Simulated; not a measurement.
# C₃H₅F₃: a spread of methods and bases, part 2 of 2

Gaussian basis; the settings change from run to run. Earlier steps stand in the parts before.

**7. B97/def2-TZVPD**

This run has charge -1, multiplicity 2, a grid of angular degree 47, high accuracy, the search for lower states set to light.

Contents of in.yaml:

```yaml
crystal:
  periodic: [false, false, false]
  atoms:
    - {symbol: F, position_ang: [-0.589322, 1.408867, 1.227898]}
    - {symbol: C, position_ang: [0.589571, 0.912117, 0.711799]}
    - {symbol: C, position_ang: [0.382487, -0.449056, 0.102497]}
    - {symbol: F, position_ang: [0.217100, -1.387839, 1.102997]}
    - {symbol: C, position_ang: [-0.804446, -0.497448, -0.823546]}
    - {symbol: F, position_ang: [-0.789378, -1.669946, -1.544895]}
    - {symbol: H, position_ang: [1.318833, 0.845990, 1.523080]}
    - {symbol: H, position_ang: [0.951403, 1.611048, -0.049042]}
    - {symbol: H, position_ang: [1.288577, -0.720218, -0.453728]}
    - {symbol: H, position_ang: [-0.766773, 0.341030, -1.526253]}
    - {symbol: H, position_ang: [-1.732652, -0.451546, -0.250306]}
basis:
  gaussian: {orbitals: def2-TZVPD, final_grid: {core_spheres: 20, valence_spheres: 16, degree: 47}}
total_charge: -1
magnetization: {spin_polarized: true, initial_magnetization: 1}
hamiltonian: {xc: {name: B97}}
accuracy: high
scf: {lower_state_search: light}
output: {forces: true}
```

Run with:

```bash
$ dft run in.yaml --threads 4 --pin off --events-out ev --progress --plain --max-ram 10444MiB
```

What it wrote, shortened:

```text
Functional definition: B97
  name "B97"
  cite "Becke, J. Chem. Phys. 107, 8554 (1997) doi:10.1063/1.475007"
[...]
      + integral(e_c_pw_opposite_spin*poly(b97_u_opposite, cos0, cos1, cos2))
4551 factors; integrals over basis functions are off by at most 3.7e-9 eV
[...]
mean field -11342.67391990 eV, -416.8355782156 hartree, gradient 4.9e-8 eV, S^2 0.750482; 9 other end points of the search recorded, 0 dependent functions left out
[...]
reference -11342.67392385 eV, -416.8355783609 hartree; 26, 25 occupied and 250, 251 virtual orbitals, 4551 factors
Total energy: -11342.67392385 eV, -416.8355783609 hartree
Atom 0 at    -0.589322     1.408867     1.227898 Å, force    -0.495648     0.318821     0.309354 eV/Å
Atom 1 at     0.589571     0.912117     0.711799 Å, force     0.334632    -0.295985    -0.190788 eV/Å
Atom 2 at     0.382487    -0.449056     0.102497 Å, force    -0.020134     0.587026    -0.128447 eV/Å
Atom 3 at     0.217100    -1.387839     1.102997 Å, force    -0.011609    -0.725144     0.539424 eV/Å
Atom 4 at    -0.804446    -0.497448    -0.823546 Å, force    -0.066724     0.382135     0.175000 eV/Å
Atom 5 at    -0.789378    -1.669946    -1.544895 Å, force    -0.105492    -0.686558    -0.408755 eV/Å
Atom 6 at     1.318833     0.845990     1.523080 Å, force     0.096258     0.049049     0.048592 eV/Å
Atom 7 at     0.951403     1.611048    -0.049042 Å, force     0.120109     0.163609    -0.167159 eV/Å
Atom 8 at     1.288577    -0.720218    -0.453728 Å, force     0.175387     0.019126    -0.076098 eV/Å
Atom 9 at    -0.766773     0.341030    -1.526253 Å, force     0.029303     0.172610    -0.076797 eV/Å
Atom 10 at    -1.732652    -0.451546    -0.250306 Å, force    -0.056083     0.015310    -0.024326 eV/Å
Dipole moment:    -0.385489    -0.792795     0.062495 e Å
```

Wall time 79 s (4 threads of Arm Neoverse V2, shared host); peak memory 2.8 GiB.

Largest force 0.904 eV/Å, ⟨S²⟩ 0.750.

**8. B2GP-PLYP/x2c-TZVPPall**

Set apart from the defaults: charge -1, multiplicity 2, a grid of angular degree 11, relativity set to scalar, high accuracy, the search for lower states set to full.

Changes to in.yaml since step 7:

```diff
@@ -15,8 +15,8 @@
 basis:
-  gaussian: {orbitals: def2-TZVPD, final_grid: {core_spheres: 20, valence_spheres: 16, degree: 47}}
+  gaussian: {orbitals: x2c-TZVPPall, final_grid: {core_spheres: 5, valence_spheres: 4, degree: 11}}
 total_charge: -1
 magnetization: {spin_polarized: true, initial_magnetization: 1}
-hamiltonian: {xc: {name: B97}}
+hamiltonian: {xc: {name: B2GP-PLYP}, pseudopotentials: {relativity: scalar}}
 accuracy: high
-scf: {lower_state_search: light}
+scf: {lower_state_search: full}
 output: {forces: true}
```

The command is unchanged.

What it wrote, shortened:

```text
Functional definition: B2GP-PLYP
  name "B2GP-PLYP"
  cite "Karton, Tarnopolsky, Lamère, Schatz & Martin, J. Phys. Chem. A 112, 12868 (2008) doi:10.1021/jp801805p"
  cite "Becke, Phys. Rev. A 38, 3098 (1988) doi:10.1103/PhysRevA.38.3098"
  cite "Lee, Yang & Parr, Phys. Rev. B 37, 785 (1988) doi:10.1103/PhysRevB.37.785"
[...]
4565 factors; integrals over basis functions are off by at most 4.2e-8 eV
[...]
mean field -11330.11223674 eV, -416.3739448744 hartree, gradient 8.8e-8 eV, S^2 0.751233; 8 other end points of the search recorded, 0 dependent functions left out
6 core orbitals not correlated: weight in the atoms' cores, before any rotation towards them, 1.000 or more for the frozen orbitals, at most 0.000 for the correlated occupied ones
reference -11330.11225439 eV, -416.3739455228 hartree; 20, 19 occupied and 230, 231 virtual orbitals, 4565 factors
[...]
Atom 1 at     0.589571     0.912117     0.711799 Å, force    -0.025545    -1.285057    -0.011897 eV/Å
Atom 2 at     0.382487    -0.449056     0.102497 Å, force    -0.558862     1.366476     0.066691 eV/Å
Atom 3 at     0.217100    -1.387839     1.102997 Å, force     0.062842    -0.983554     0.542375 eV/Å
Atom 4 at    -0.804446    -0.497448    -0.823546 Å, force    -0.090392     0.436899     0.650598 eV/Å
Atom 5 at    -0.789378    -1.669946    -1.544895 Å, force    -0.132429    -0.936409    -0.392128 eV/Å
Atom 6 at     1.318833     0.845990     1.523080 Å, force     0.164165    -0.030107     0.093085 eV/Å
Atom 7 at     0.951403     1.611048    -0.049042 Å, force     0.299587     0.326839    -0.713587 eV/Å
Atom 8 at     1.288577    -0.720218    -0.453728 Å, force     0.470439     0.167101    -0.335325 eV/Å
Atom 9 at    -0.766773     0.341030    -1.526253 Å, force     0.281194     0.365513    -0.153448 eV/Å
Atom 10 at    -1.732652    -0.451546    -0.250306 Å, force     0.168046    -0.000615    -0.119385 eV/Å
Dipole moment:    -0.479130    -0.478654     0.290184 e Å
```

Wall time 2.2 min (4 threads of Arm Neoverse V2, shared host); peak memory 2.4 GiB.

Largest force 1.478 eV/Å, ⟨S²⟩ 0.751.

**9. revPBE0/def2-SVP**

Options: density fitting with cc-pVTZ-jkfit, a grid of angular degree 23, D4 dispersion.

Changes to in.yaml since step 8:

```diff
@@ -15,8 +15,4 @@
 basis:
-  gaussian: {orbitals: x2c-TZVPPall, final_grid: {core_spheres: 5, valence_spheres: 4, degree: 11}}
-total_charge: -1
-magnetization: {spin_polarized: true, initial_magnetization: 1}
-hamiltonian: {xc: {name: B2GP-PLYP}, pseudopotentials: {relativity: scalar}}
-accuracy: high
-scf: {lower_state_search: full}
+  gaussian: {orbitals: def2-SVP, fitting: {mean_field: cc-pVTZ-jkfit}, final_grid: {core_spheres: 8, valence_spheres: 7, degree: 23}}
+hamiltonian: {xc: {name: revPBE0}, dispersion: d4}
 output: {forces: true}
```

The command is unchanged.

What it wrote, shortened:

```text
Functional definition: revPBE0
  name "revPBE0"
  cite "Zhang & Yang, Phys. Rev. Lett. 80, 890 (1998) doi:10.1103/PhysRevLett.80.890"
  cite "Adamo & Barone, J. Chem. Phys. 110, 6158 (1999) doi:10.1063/1.478522"
  cite "Perdew, Burke & Ernzerhof, Phys. Rev. Lett. 77, 3865 (1996) doi:10.1103/PhysRevLett.77.3865"
[...]
624 factors; integrals over basis functions are off by at most 1.1e-1 eV
[...]
mean field -11328.67513963 eV, -416.3211325295 hartree, gradient 2.5e-5 eV, S^2 0.000000; 0 other end points of the search recorded, 0 dependent functions left out
[...]
reference -11328.67517013 eV, -416.3211336505 hartree; 25, 25 occupied and 84, 84 virtual orbitals, 624 factors
Total energy: -11329.08690653 eV, -416.3362646840 hartree
Atom 0 at    -0.589322     1.408867     1.227898 Å, force     0.029381    -0.056208    -0.050932 eV/Å
Atom 1 at     0.589571     0.912117     0.711799 Å, force    -0.400822     0.077232     0.135705 eV/Å
Atom 2 at     0.382487    -0.449056     0.102497 Å, force    -0.117474    -0.106720     0.316764 eV/Å
Atom 3 at     0.217100    -1.387839     1.102997 Å, force    -0.015843     0.033037    -0.032697 eV/Å
Atom 4 at    -0.804446    -0.497448    -0.823546 Å, force     0.131511    -0.464626    -0.265798 eV/Å
Atom 5 at    -0.789378    -1.669946    -1.544895 Å, force     0.009903     0.067157     0.055790 eV/Å
Atom 6 at     1.318833     0.845990     1.523080 Å, force     0.250141    -0.037163     0.187298 eV/Å
Atom 7 at     0.951403     1.611048    -0.049042 Å, force     0.149791     0.175316    -0.201860 eV/Å
Atom 8 at     1.288577    -0.720218    -0.453728 Å, force     0.201246    -0.040352    -0.195954 eV/Å
Atom 9 at    -0.766773     0.341030    -1.526253 Å, force    -0.013788     0.260851    -0.154957 eV/Å
Atom 10 at    -1.732652    -0.451546    -0.250306 Å, force    -0.224046     0.091476     0.206640 eV/Å
Dipole moment:     0.330157     0.414484    -0.184737 e Å
```

Run time: 0.55 s. Hardware: 4 threads of Arm Neoverse V2, shared host.

Largest force 0.551 eV/Å, dipole 2.70 D.

**10. wB97M-V/aug-pcseg-2**

Set apart from the defaults: coordinates scaled by 1.05.

Contents of in.yaml:

```yaml
crystal:
  periodic: [false, false, false]
  atoms:
    - {symbol: F, position_ang: [-0.618788, 1.479311, 1.289292]}
    - {symbol: C, position_ang: [0.619049, 0.957723, 0.747389]}
    - {symbol: C, position_ang: [0.401611, -0.471509, 0.107622]}
    - {symbol: F, position_ang: [0.227955, -1.457231, 1.158147]}
    - {symbol: C, position_ang: [-0.844668, -0.522321, -0.864723]}
    - {symbol: F, position_ang: [-0.828847, -1.753443, -1.622140]}
    - {symbol: H, position_ang: [1.384774, 0.888290, 1.599234]}
    - {symbol: H, position_ang: [0.998973, 1.691600, -0.051494]}
    - {symbol: H, position_ang: [1.353005, -0.756228, -0.476415]}
    - {symbol: H, position_ang: [-0.805112, 0.358082, -1.602566]}
    - {symbol: H, position_ang: [-1.819284, -0.474123, -0.262821]}
basis:
  gaussian: {orbitals: aug-pcseg-2}
hamiltonian: {xc: {name: wB97M-V}}
output: {forces: true}
```

The command is unchanged.

What it wrote, shortened:

```text
Functional definition: wB97M-V
  name "wB97M-V"
  cite "Mardirossian & Head-Gordon, J. Chem. Phys. 144, 214110 (2016) doi:10.1063/1.4952647"
  cite "Becke, J. Chem. Phys. 107, 8554 (1997) doi:10.1063/1.475007"
  cite "Vydrov & Van Voorhis, J. Chem. Phys. 133, 244103 (2010) doi:10.1063/1.3521275"
  # Of w^i u^j: cxij and so on, Table III.
[...]
  gx(w, u) = 1 - cx + cx01*u + cx10*w
  gss(w, u) = css00 + css04*u^4 + css10*w + css20*w^2 + css43*w^4*u^3
  gos(w, u) = cos00 + cos10*w + (cos20 + cos21*u)*w^2 + (cos60 + cos61*u)*w^6
[...]
      + integral(e_c_pw_mod_opposite_spin*gos(b97_w_opposite, b97_u_opposite)) + vv10(b, c)
1506 factors; their error is unknown
651 factors; integrals over basis functions are off by at most 4.0e-5 eV
[...]
Atom 1 at     0.619049     0.957723     0.747389 Å, force     0.003056    -0.122920     0.074545 eV/Å
Atom 2 at     0.401611    -0.471509     0.107622 Å, force    -0.050185    -0.150972    -0.086285 eV/Å
Atom 3 at     0.227955    -1.457231     1.158147 Å, force     0.224673     1.526895    -1.542006 eV/Å
Atom 4 at    -0.844668    -0.522321    -0.864723 Å, force    -0.075780     0.010779     0.212441 eV/Å
Atom 5 at    -0.828847    -1.753443    -1.622140 Å, force     0.065737     1.807200     1.132348 eV/Å
Atom 6 at     1.384774     0.888290     1.599234 Å, force    -1.291705     0.092676    -1.245093 eV/Å
Atom 7 at     0.998973     1.691600    -0.051494 Å, force    -0.707280    -1.101951     1.199664 eV/Å
Atom 8 at     1.353005    -0.756228    -0.476415 Å, force    -1.438404     0.368773     0.972322 eV/Å
Atom 9 at    -0.805112     0.358082    -1.602566 Å, force     0.012326    -1.420500     1.064030 eV/Å
Atom 10 at    -1.819284    -0.474123    -0.262821 Å, force     1.510448    -0.200577    -0.941225 eV/Å
Dipole moment:     0.385787     0.490649    -0.220049 e Å
```

It took 25 s on 4 threads of Arm Neoverse V2, shared host; peak memory 2.2 GiB.

Largest force 2.182 eV/Å, dipole 3.18 D.

**11. All runs side by side**

```csv
level,charge,multiplicity,geometry,functions,energy (eV),time
PBE0/def2-mTZVP,0,1,relaxed,129,-11335.697,1.6 s
wPBEh/ANO-RCC-VTZP,0,1,shaken,250,-11342.614,9.5 s
wB97X/aug-cc-pVTZ,0,1,shaken,391,-11344.317,14 s
r2SCAN0/6-31G,0,1,relaxed,64,-11333.087,4.5 s
B97/ANO-RCC-VTZP,1,2,shaken,250,-11316.651,28 s
B97/def2-TZVPD,-1,2,relaxed,276,-11342.674,79 s
B2GP-PLYP/x2c-TZVPPall,-1,2,relaxed,256,-11344.248,2.2 min
revPBE0/def2-SVP,0,1,relaxed,109,-11329.087,0.55 s
wB97M-V/aug-pcseg-2,0,1,scaled,391,-11343.254,25 s
```

**12. Summary of results**

This closing draws on all 2 parts.

| quantity | value |
| --- | --- |
| runs | 9 |
| quickest | revPBE0/def2-SVP, 0.55 s |
| slowest | B2GP-PLYP/x2c-TZVPPall, 2.2 min |
| spread of total energies, same state and geometry | 6.6 eV |
| dipole, same state and geometry | 2.70 to 3.20 D |

Run time spans a factor of 237, from revPBE0/def2-SVP to B2GP-PLYP/x2c-TZVPPall. The jobs differ in tasks and options as well as level. The totals spread over 7 eV; they can't be compared across methods or bases. At the PBE0-D4/def2-TZVP geometry and in the same state, runs without warnings or point charges leave forces up to 1.71 eV/Å (r2SCAN0/6-31G), against 14.6 eV/Å where the atoms were moved. At that geometry and state the dipole changes by 19 % between the lowest and highest value.
